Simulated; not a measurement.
Zinc-blende ZnS, treated with PBEsol (plane waves, PAW).

Total energies, extrapolated to zero smearing (they compare only within this program, potentials and cutoff; free atoms with spin allowed, lowest state found):

```
system                    energy (eV/atom)
------------------------  ----------------
zinc-blende ZnS, relaxed        -2083.7215
free Zn atom                    -3279.3240
free S atom                      -881.5136
```

### Question
Work out the cohesive energy per atom.

### Answer
E_coh = [1 × (-3279.3240) + 1 × (-881.5136)]/2 − (-2083.7215) = 3.30 eV/atom. The reference value is 3.21 eV/atom (measured, zero-point energy (9/8 kB θD) added and atomic spin-orbit splittings removed, spin-orbit-averaged atoms; as tabulated in Albrecht et al. (1997), arXiv:cond-mat/9706128), a difference of +0.09 eV/atom.

The PAW data were made under PBE.

The program is a quantum-chemistry and plane-wave code.
